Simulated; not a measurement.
System: rock-salt GdN. Method: r²SCAN-D4 (plane waves, PAW).

Run with plane-wave cutoff 560 eV, 12×12×12 k mesh, Fermi–Dirac smearing 0.01 eV, spin-polarised with parallel moments, scalar-relativistic PAW data made under PBE.

The volume scan:

```json
[
 {"V (Å³/atom)": "14.330", "E − E_lowest (meV/atom)": "30.81"},
 {"V (Å³/atom)": "14.635", "E − E_lowest (meV/atom)": "13.24"},
 {"V (Å³/atom)": "14.940", "E − E_lowest (meV/atom)": "3.21"},
 {"V (Å³/atom)": "15.245", "E − E_lowest (meV/atom)": "0.00"},
 {"V (Å³/atom)": "15.550", "E − E_lowest (meV/atom)": "2.95"},
 {"V (Å³/atom)": "15.855", "E − E_lowest (meV/atom)": "11.47"},
 {"V (Å³/atom)": "16.159", "E − E_lowest (meV/atom)": "25.00"}
]
```

Question: Fit the third-order Birch–Murnaghan equation and give B0 and B′.

Answer: V0 = 15.246 Å³/atom, B0 = 162 GPa, B′ = 4.1 (fit to the energies at full precision).

Measured, for comparison: bulk modulus 192 ± 35 GPa (temperature not stated, not corrected to a static lattice; as tabulated in Doll (2008), arXiv:0801.3152); equilibrium volume per atom 15.38 Å³/atom (temperature not stated, not corrected to a static lattice; as tabulated in Natali et al. (2013), arXiv:1208.2410). Computed (rounded) less measured: bulk modulus -16 % (inside the measured uncertainty), equilibrium volume per atom -0.8 %. A static lattice is as a rule a little smaller and stiffer than an uncorrected measurement, which narrows the difference in the equilibrium volume per atom and would widen misses of the other sign.

Note: the 4f shell is treated without U or exact exchange, so its levels and filling can be wrong.

Spin–orbit coupling is not included; it can open a gap where bands touch, and shift volumes and moduli.

Static lattice: no zero-point or thermal effects.
